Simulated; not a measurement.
# BH4O (doublet): one geometry, many settings at distance B1–H4 along a hydrogen transfer = 1.194 Å

Aim: run BH4O (doublet) at one geometry under a spread of methods and options, and see what each costs and gives.

Program: an electronic-structure code, Gaussian basis. Level of theory: the settings change from run to run. These are calculated values, not measurements.

11 further runs of the same task are left out: 4 for a mislabelled method, 6 that didn't finish, 1 set aside as unsound or not needed.

### 1 The system

The geometry derives from fragments relaxed apart (PBE0/def2-TZVP) and kept rigid, so it is no stationary point. A hydrogen atom is moved between rigid fragments.

6 atoms, charge 0, spin multiplicity 2.

Atoms are counted from 1 here; the program's logs count them from 0.

Bond lengths: B1–H2 1.193 Å, B1–H3 1.193 Å, B1–H4 1.193 Å, O5–H6 0.973 Å. Angles: H2–B1–H3 120.0°, H2–B1–H4 120.0°, H3–B1–H4 120.0°.

Coordinates:

```xyz
6
BH4O
B    -1.5699    0.0307    0.0000
H    -2.1666    1.0643    0.0000
H    -2.1666   -1.0029    0.0000
H    -0.3764    0.0307    0.0000
O     1.2621    0.0307    0.0000
H     1.5140   -0.9092    0.0000
```

### 2 CCSD(T) on ROHF/STO-3G

in.yaml

```yaml
crystal:
  periodic: [false, false, false]
  atoms:
    - {symbol: B, position_ang: [-1.569885, 0.030718, 0.000000]}
    - {symbol: H, position_ang: [-2.166618, 1.064290, 0.000000]}
    - {symbol: H, position_ang: [-2.166619, -1.002853, 0.000000]}
    - {symbol: H, position_ang: [-0.376420, 0.030718, 0.000000]}
    - {symbol: O, position_ang: [1.262115, 0.030718, 0.000000]}
    - {symbol: H, position_ang: [1.513974, -0.909232, 0.000000]}
basis:
  gaussian: {orbitals: STO-3G, fitting: {mean_field: def2-universal-jkfit}}
magnetization: {spin_polarized: false, initial_magnetization: 1}
correlation: {method: ccsd_t, electrons: all}
output: {forces: true}
```

Command:

```console
$ dft run in.yaml --threads 1 --pin off --events-out ev --progress --plain --max-ram 2393MiB
```

The log of the run:

```text
Functional definition: HF
  name "HF"
  cite "Fock, Z. Phys. 61, 126 (1930) doi:10.1007/BF01340294"
  parent pbe
  exchange = exact_x
  correlation = 0
224 factors; integrals over basis functions are off by at most 5.1e-3 eV
mean field evaluation 1: about -2726.9178 eV, gradient 2.4e1 eV
mean field evaluation 2: about -2731.7979 eV, gradient 1.1e1 eV
mean field evaluation 4: about -2732.4734 eV, gradient 7.3e-1 eV
mean field evaluation 8: about -2726.9274 eV, gradient 2.4e1 eV
mean field evaluation 16: about -2732.3126 eV, gradient 1.8e-1 eV
mean field evaluation 32: about -2732.4714 eV, gradient 8.9e-1 eV
mean field evaluation 64: about -2726.5333 eV, gradient 5.9e-2 eV
mean field -2732.48060257 eV, -100.4168100024 hartree, gradient 5.4e-7 eV, S^2 0.750000; 7 other end points of the search recorded, 0 dependent functions left out
mean field evaluation 96: about -2732.5012 eV, gradient 3.1e-1 eV
determinant -2732.48060257 eV, -100.4168100024 hartree, with singles and doubles -2734.70137733 eV, -100.4984219698 hartree
determinant -2732.29709283 eV, -100.4100661439 hartree, with singles and doubles -2734.49123257 eV, -100.4906992923 hartree
determinant -2732.48060257 eV, -100.4168100024 hartree, with singles and doubles -2734.70143953 eV, -100.4984242556 hartree
determinant -2732.29709283 eV, -100.4100661439 hartree, with singles and doubles -2734.49145433 eV, -100.4907074417 hartree
reference -2732.48060257 eV, -100.4168100024 hartree; 9, 8 occupied and 5, 6 virtual orbitals, 224 factors
second order -1.49878028 eV of doubles, -0.01767969 eV of singles
cycle   1  -2.22083286 eV  change    4.1e-6 eV  update   2.8e-6
cycle   2  -2.22083041 eV  change    2.5e-6 eV  update   1.9e-6
cycle   3  -2.22082796 eV  change    2.5e-6 eV  update   1.3e-6
cycle   4  -2.22082896 eV  change   -1.0e-6 eV  update   5.4e-7
cycle   5  -2.22082908 eV  change   -1.2e-7 eV  update   2.1e-7
cycle   6  -2.22082895 eV  change    1.3e-7 eV  update   1.1e-7
cycle   7  -2.22082898 eV  change   -3.4e-8 eV  update   6.5e-8
perturbative correction -0.00840400 eV, -0.0003088414 hartree
the calculation of the forces begins
Total energy: -2734.70983555 eV, -100.4987328036 hartree
Atom 0 at    -1.569885     0.030718     0.000000 Å, force    -0.465516    -0.057591     0.000000 eV/Å
Atom 1 at    -2.166618     1.064290     0.000000 Å, force     0.122147    -0.280763     0.000000 eV/Å
Atom 2 at    -2.166619    -1.002853     0.000000 Å, force     0.093657     0.265770     0.000000 eV/Å
Atom 3 at    -0.376420     0.030718     0.000000 Å, force    -0.964721     0.055835    -0.000000 eV/Å
Atom 4 at     1.262115     0.030718     0.000000 Å, force     0.206386     4.150346     0.000000 eV/Å
Atom 5 at     1.513974    -0.909232     0.000000 Å, force     1.008047    -4.133598    -0.000000 eV/Å
Dipole moment:     0.096161    -0.230834    -0.000000 e Å
```

Wall time 1.2 s (1 thread of Arm Neoverse N1, shared host).

From the report: correlation -2.2292 eV; T1 0.007; largest double amplitude 0.06.

### 3 MRCISD+Q(relaxed)(3,2)/STO-3G

in.yaml: that of step 2 with these lines changed.

```diff
@@ -10,5 +10,5 @@
 basis:
-  gaussian: {orbitals: STO-3G, fitting: {mean_field: def2-universal-jkfit}}
+  gaussian: {orbitals: STO-3G}
 magnetization: {spin_polarized: false, initial_magnetization: 1}
-correlation: {method: ccsd_t, electrons: all}
-output: {forces: true}
+correlation: {method: fic_mrcisd_q_relaxed, electrons: outside_noble_gas, active_space: {window: {electrons: 3, orbitals: 2}}}
+scf: {lower_state_search: light}
```

Same command.

The log of the run:

```text
Functional definition: HF
  name "HF"
  cite "Fock, Z. Phys. 61, 126 (1930) doi:10.1007/BF01340294"
  parent pbe
  exchange = exact_x
  correlation = 0
181 factors; integrals over basis functions are off by at most 3.1e-5 eV
mean field evaluation 1: about -2726.8443 eV, gradient 2.4e1 eV
mean field evaluation 2: about -2726.8932 eV, gradient 2.4e1 eV
mean field evaluation 4: about -2732.4291 eV, gradient 2.5e0 eV
mean field evaluation 8: about -2732.4749 eV, gradient 1.2e-3 eV
mean field evaluation 16: about -2732.2914 eV, gradient 7.4e-5 eV
mean field evaluation 32: about -2732.3786 eV, gradient 9.0e-1 eV
mean field -2732.47494863 eV, -100.4166022240 hartree, gradient 1.9e-6 eV, S^2 0.750000; 7 other end points of the search recorded, 0 dependent functions left out
reference -2732.47494863 eV, -100.4166022240 hartree; 9, 8 occupied and 5, 6 virtual orbitals, 181 factors
state -2732.47494863 eV, -100.4166022240 hartree
contracted CI cycle   1: correlation 0.00000000 eV, 0.0000000000 hartree, residual 1.01e1 eV
contracted CI cycle   2: correlation -2.09162187 eV, -0.0768656858 hartree, residual 1.38e0 eV
contracted CI cycle   3: correlation -2.13238466 eV, -0.0783636909 hartree, residual 2.81e-1 eV
contracted CI cycle   4: correlation -2.13422027 eV, -0.0784311484 hartree, residual 7.58e-2 eV
contracted CI cycle   5: correlation -2.13434847 eV, -0.0784358595 hartree, residual 2.27e-2 eV
contracted CI cycle   6: correlation -2.13436015 eV, -0.0784362887 hartree, residual 8.23e-3 eV
contracted CI cycle   7: correlation -2.13436184 eV, -0.0784363510 hartree, residual 3.15e-3 eV
contracted CI cycle   8: correlation -2.13436210 eV, -0.0784363604 hartree, residual 1.18e-3 eV
state -2732.47494863 eV, -100.4166022240 hartree; corrected -2734.71046036 eV, -100.4987557648 hartree
WARN: 1 active orbitals are nearly empty or full. The corrections depend on them more than the energy does, and are more stable in an active space without them
Total energy: -2734.71046036 eV, -100.4987557648 hartree
```

It took 0.57 s on 1 thread of Arm Neoverse N1, shared host.

From the report: 1 determinant; active occupations 2.00, 1.00. The report marks this result as in doubt.

### 4 MP2 on ROHF/cc-pVDZ

in.yaml: that of step 3 with these lines changed.

```diff
@@ -10,5 +10,4 @@
 basis:
-  gaussian: {orbitals: STO-3G}
+  gaussian: {orbitals: cc-pVDZ}
 magnetization: {spin_polarized: false, initial_magnetization: 1}
-correlation: {method: fic_mrcisd_q_relaxed, electrons: outside_noble_gas, active_space: {window: {electrons: 3, orbitals: 2}}}
-scf: {lower_state_search: light}
+correlation: {method: mp2, electrons: outside_noble_gas}
```

Same command.

The log of the run:

```text
Functional definition: HF
  name "HF"
  cite "Fock, Z. Phys. 61, 126 (1930) doi:10.1007/BF01340294"
  parent pbe
  exchange = exact_x
  correlation = 0
431 factors; integrals over basis functions are off by at most 1.5e-3 eV
mean field evaluation 1: about -2763.4945 eV, gradient 3.3e1 eV
mean field evaluation 2: about -2763.5211 eV, gradient 3.3e1 eV
mean field evaluation 4: about -2768.5454 eV, gradient 7.4e0 eV
mean field evaluation 8: about -2769.0935 eV, gradient 7.6e-1 eV
mean field evaluation 16: about -2768.5988 eV, gradient 5.2e0 eV
mean field evaluation 32: about -2769.0962 eV, gradient 1.4e-1 eV
mean field evaluation 64: about -2763.5010 eV, gradient 3.3e1 eV
mean field -2769.10264431 eV, -101.7626452133 hartree, gradient 9.7e-6 eV, S^2 0.750000; 7 other end points of the search recorded, 0 dependent functions left out
mean field evaluation 96: about -2769.0958 eV, gradient 6.1e-1 eV
2 core orbitals not correlated: weight in the atoms' cores, before any rotation towards them, 1.000 or more for the frozen orbitals, at most 0.000 for the correlated occupied ones
reference -2769.10264431 eV, -101.7626452133 hartree; 7, 6 occupied and 39, 40 virtual orbitals, 431 factors
second order -6.83074014 eV of doubles, -0.08631689 eV of singles
Total energy: -2776.01970134 eV, -102.0168423706 hartree
```

Run time: 1.5 s. Hardware: 1 thread of Arm Neoverse N1, shared host.

### 5 CCSD on UHF/cc-pVDZ

in.yaml: that of step 4 with these lines changed.

```diff
@@ -11,3 +11,3 @@
   gaussian: {orbitals: cc-pVDZ}
-magnetization: {spin_polarized: false, initial_magnetization: 1}
-correlation: {method: mp2, electrons: outside_noble_gas}
+magnetization: {spin_polarized: true, initial_magnetization: 1}
+correlation: {method: ccsd, electrons: outside_noble_gas}
```

Same command.

The log of the run:

```text
Functional definition: HF
  name "HF"
  cite "Fock, Z. Phys. 61, 126 (1930) doi:10.1007/BF01340294"
  parent pbe
  exchange = exact_x
  correlation = 0
431 factors; integrals over basis functions are off by at most 1.5e-3 eV
mean field evaluation 1: about -2764.1697 eV, gradient 2.4e1 eV
mean field evaluation 2: about -2764.1980 eV, gradient 2.4e1 eV
mean field evaluation 4: about -2768.6856 eV, gradient 5.2e0 eV
mean field evaluation 8: about -2769.2149 eV, gradient 8.1e-1 eV
mean field evaluation 16: about -2769.2336 eV, gradient 2.6e-6 eV
mean field evaluation 32: about -2768.8176 eV, gradient 5.8e-6 eV
mean field evaluation 64: about -2767.9625 eV, gradient 1.2e1 eV
mean field evaluation 96: about -2768.7509 eV, gradient 3.0e0 eV
mean field evaluation 128: about -2764.6178 eV, gradient 5.0e-3 eV
mean field evaluation 160: about -2764.2974 eV, gradient 9.3e-3 eV
mean field evaluation 192: about -2763.6700 eV, gradient 4.6e-1 eV
mean field evaluation 224: about -2763.3017 eV, gradient 1.9e0 eV
mean field evaluation 256: about -2764.6294 eV, gradient 3.0e-3 eV
mean field evaluation 288: about -2769.2297 eV, gradient 3.4e-1 eV
mean field -2769.23363796 eV, -101.7674591410 hartree, gradient 2.7e-6 eV, S^2 0.758529; 6 other end points of the search recorded, 0 dependent functions left out
determinant -2769.23363796 eV, -101.7674591410 hartree, with singles and doubles -2777.07631850 eV, -102.0556723350 hartree
determinant -2768.81756636 eV, -101.7521687917 hartree, with singles and doubles -2776.57698524 eV, -102.0373221759 hartree
determinant -2769.23363796 eV, -101.7674591410 hartree, with singles and doubles -2777.07723226 eV, -102.0557059150 hartree
determinant -2768.81756636 eV, -101.7521687917 hartree, with singles and doubles -2776.57734983 eV, -102.0373355747 hartree
2 core orbitals not correlated: weight in the atoms' cores, before any rotation towards them, 1.000 or more for the frozen orbitals, at most 0.000 for the correlated occupied ones
reference -2769.23363796 eV, -101.7674591410 hartree; 7, 6 occupied and 39, 40 virtual orbitals, 431 factors
second order -6.78609773 eV of doubles, -0.00000000 eV of singles
cycle   1  -7.84359678 eV  change   -2.5e-6 eV  update   1.7e-6
Total energy: -2777.07723474 eV, -102.0557060062 hartree
```

Run time: 7.5 s. Hardware: 1 thread of Arm Neoverse N1, shared host.

From the report: ⟨S²⟩ of the determinant 0.759 (pure doublet: 0.75); correlation -7.8436 eV; T1 0.015; largest double amplitude 0.05.

### 6 CCSD/cc-pVDZ

in.yaml: that of step 5 with these lines changed.

```diff
@@ -11,3 +11,4 @@
   gaussian: {orbitals: cc-pVDZ}
-magnetization: {spin_polarized: true, initial_magnetization: 1}
-correlation: {method: ccsd, electrons: outside_noble_gas}
+magnetization: {spin_polarized: false, initial_magnetization: 1}
+hamiltonian: {xc: {name: r2SCAN}}
+correlation: {method: ccsd, electrons: valence}
```

The command is unchanged.

The log of the run:

```text
Functional definition: r2SCAN
  name "r2SCAN"
  cite "Furness, Kaplan, Ning, Perdew & Sun, J. Phys. Chem. Lett. 11, 8208 (2020) doi:10.1021/acs.jpclett.0c02405"
  cite "Furness, Kaplan, Ning, Perdew & Sun, J. Phys. Chem. Lett. 11, 9248 (2020) doi:10.1021/acs.jpclett.0c03077"
  parent r2scan
  parameter k0 = 0.174
  parameter k1 = 0.065
  parameter a1 = 4.9479
  exchange = r2scan_x(k0 = k0, k1 = k1, a1 = a1)
  correlation = r2scan_c
431 factors; integrals over basis functions are off by at most 1.5e-3 eV
mean field evaluation 1: about -2780.5524 eV, gradient 3.3e1 eV
mean field evaluation 2: about -2780.5506 eV, gradient 3.3e1 eV
mean field evaluation 4: about -2777.1325 eV, gradient 3.5e1 eV
mean field evaluation 8: about -2782.9152 eV, gradient 6.8e-1 eV
mean field evaluation 16: about -2782.9160 eV, gradient 1.2e-3 eV
mean field evaluation 32: about -2775.7273 eV, gradient 2.5e1 eV
mean field -2782.91600644 eV, -102.2702769083 hartree, gradient 3.3e-6 eV, S^2 0.750000; 4 other end points of the search recorded, 0 dependent functions left out
mean field evaluation 64: about -2766.7746 eV, gradient 1.6e1 eV
2 core orbitals not correlated: weight in the atoms' cores, before any rotation towards them, 1.000 or more for the frozen orbitals, at most 0.000 for the correlated occupied ones
reference -2768.55881513 eV, -101.7426598593 hartree; 7, 6 occupied and 39, 40 virtual orbitals, 431 factors
second order -7.30141347 eV of doubles, -0.40613134 eV of singles
cycle   1  -8.13980110 eV  change   -4.3e-1 eV  update   6.5e-2
cycle   2  -8.36027221 eV  change   -2.2e-1 eV  update   2.9e-2
cycle   3  -8.45829563 eV  change   -9.8e-2 eV  update   1.0e-2
cycle   4  -8.46560670 eV  change   -7.3e-3 eV  update   5.0e-3
cycle   5  -8.46847355 eV  change   -2.9e-3 eV  update   2.6e-3
cycle   6  -8.46936727 eV  change   -8.9e-4 eV  update   1.1e-3
cycle   7  -8.46968315 eV  change   -3.2e-4 eV  update   4.9e-4
cycle   8  -8.46985469 eV  change   -1.7e-4 eV  update   2.3e-4
cycle   9  -8.46984267 eV  change    1.2e-5 eV  update   1.1e-4
cycle  10  -8.46982072 eV  change    2.2e-5 eV  update   5.6e-5
cycle  11  -8.46984772 eV  change   -2.7e-5 eV  update   3.1e-5
cycle  12  -8.46984096 eV  change    6.8e-6 eV  update   1.2e-5
Total energy: -2777.02865608 eV, -102.0539207735 hartree
```

It took 9 s on 1 thread of Arm Neoverse N1, shared host.

From the report: correlation -8.4698 eV; T1 0.026; largest double amplitude 0.05. The orbitals are Kohn-Sham ones, so correlation energy and T1 don't compare with those on Hartree-Fock orbitals.

### 7 CCSD(T) on ROHF/def2-SVP

in.yaml: that of step 6 with these lines changed.

```diff
@@ -10,5 +10,6 @@
 basis:
-  gaussian: {orbitals: cc-pVDZ}
+  gaussian: {orbitals: def2-SVP}
 magnetization: {spin_polarized: false, initial_magnetization: 1}
-hamiltonian: {xc: {name: r2SCAN}}
-correlation: {method: ccsd, electrons: valence}
+correlation: {method: ccsd_t, electrons: outside_noble_gas}
+scf: {lower_state_search: full}
+output: {forces: true}
```

Same command.

The log of the run:

```text
Functional definition: HF
  name "HF"
  cite "Fock, Z. Phys. 61, 126 (1930) doi:10.1007/BF01340294"
  parent pbe
  exchange = exact_x
  correlation = 0
481 factors; integrals over basis functions are off by at most 1.4e-3 eV
mean field evaluation 1: about -2760.9894 eV, gradient 3.3e1 eV
mean field evaluation 2: about -2761.0155 eV, gradient 3.3e1 eV
mean field evaluation 4: about -2766.0999 eV, gradient 7.4e0 eV
mean field evaluation 8: about -2766.6516 eV, gradient 7.8e-1 eV
mean field evaluation 16: about -2766.6608 eV, gradient 8.8e-7 eV
mean field evaluation 32: about -2766.2640 eV, gradient 6.5e-4 eV
mean field evaluation 64: about -2760.4424 eV, gradient 2.5e1 eV
mean field evaluation 96: about -2766.2640 eV, gradient 2.9e-6 eV
mean field evaluation 128: about -2701.5025 eV, gradient 5.8e1 eV
mean field evaluation 160: about -2766.1531 eV, gradient 5.2e0 eV
mean field evaluation 192: about -2766.6344 eV, gradient 1.1e0 eV
mean field evaluation 224: about -2756.3335 eV, gradient 3.7e1 eV
mean field evaluation 256: about -2760.0026 eV, gradient 3.1e-4 eV
mean field -2766.66076436 eV, -101.6729077803 hartree, gradient 8.8e-7 eV, S^2 0.750000; 12 other end points of the search recorded, 0 dependent functions left out
mean field evaluation 288: about -2766.7737 eV, gradient 8.2e-1 eV
mean field evaluation 320: about -2766.5633 eV, gradient 2.2e0 eV
determinant -2766.66076436 eV, -101.6729077803 hartree, with singles and doubles -2774.60298028 eV, -101.9647788319 hartree
determinant -2766.26403355 eV, -101.6583281918 hartree, with singles and doubles -2774.09134205 eV, -101.9459764738 hartree
determinant -2766.66076436 eV, -101.6729077803 hartree, with singles and doubles -2774.60392901 eV, -101.9648136971 hartree
determinant -2766.26403355 eV, -101.6583281918 hartree, with singles and doubles -2774.09168954 eV, -101.9459892439 hartree
2 core orbitals not correlated: weight in the atoms' cores, before any rotation towards them, 1.000 or more for the frozen orbitals, at most 0.000 for the correlated occupied ones
reference -2766.66076436 eV, -101.6729077803 hartree; 7, 6 occupied and 39, 40 virtual orbitals, 481 factors
second order -6.82179638 eV of doubles, -0.08746161 eV of singles
cycle   1  -7.94316755 eV  change   -2.9e-6 eV  update   1.7e-6
cycle   2  -7.94316894 eV  change   -1.4e-6 eV  update   1.2e-6
cycle   3  -7.94316964 eV  change   -6.9e-7 eV  update   7.6e-7
cycle   4  -7.94316880 eV  change    8.3e-7 eV  update   2.9e-7
cycle   5  -7.94316855 eV  change    2.5e-7 eV  update   1.3e-7
perturbative correction -0.11745343 eV, -0.0043163340 hartree
the calculation of the forces begins
Total energy: -2774.72138634 eV, -101.9691301744 hartree
Atom 0 at    -1.569885     0.030718     0.000000 Å, force    -0.435647    -0.091650    -0.000000 eV/Å
Atom 1 at    -2.166618     1.064290     0.000000 Å, force    -0.094224     0.255228    -0.000000 eV/Å
Atom 2 at    -2.166619    -1.002853     0.000000 Å, force    -0.163201    -0.270747     0.000000 eV/Å
Atom 3 at    -0.376420     0.030718     0.000000 Å, force     0.006938     0.009844     0.000000 eV/Å
Atom 4 at     1.262115     0.030718     0.000000 Å, force     0.850703     0.377851    -0.000000 eV/Å
Atom 5 at     1.513974    -0.909232     0.000000 Å, force    -0.164569    -0.280526     0.000000 eV/Å
Dipole moment:     0.043366    -0.312868     0.000000 e Å
```

Run time: 19 s. Hardware: 1 thread of Arm Neoverse N1, shared host.

From the report: correlation -8.0606 eV; T1 0.019; largest double amplitude 0.04.

### 8 All runs side by side

Where basis and cores are those of an earlier UCCSDT(Q)/cc-pVDZ run (-2777.2215 eV), and the state is the same kind, the miss against it is given. † marks a result that the program doubts.

```csv
level,correlated,functions,energy (eV),from UCCSDT(Q) (meV),time
CCSD(T) on ROHF/STO-3G,all,14,-2734.7098,,1.2 s
"MRCISD+Q(relaxed)(3,2)/STO-3G †",outside noble gas,14,-2734.7105,,0.57 s
MP2 on ROHF/cc-pVDZ,outside noble gas,48,-2776.0197,1201.8,1.5 s
CCSD on UHF/cc-pVDZ,outside noble gas,48,-2777.0772,144.2,7.5 s
CCSD/cc-pVDZ (on r2SCAN orbitals),valence,48,-2777.0287,192.8,9 s
CCSD(T) on ROHF/def2-SVP,outside noble gas,48,-2774.7214,,19 s
```

### 9 Summary of results

```
quantity                                    value
    runs                                        6
quickest  MRCISD+Q(relaxed)(3,2)/STO-3G †, 0.57 s
 slowest           CCSD(T) on ROHF/def2-SVP, 19 s
```

**Reading.** Total energies in different bases, with other cores or another treatment of relativity can't be set against each other. CCSD(T) on ROHF/def2-SVP took 33 times as long as MRCISD+Q(relaxed)(3,2)/STO-3G †; the jobs differ in more than the method. Among the correlated runs with a miss given, it spans +144 to +1202 meV. Cores frozen from Kohn-Sham orbitals shift the total energy.
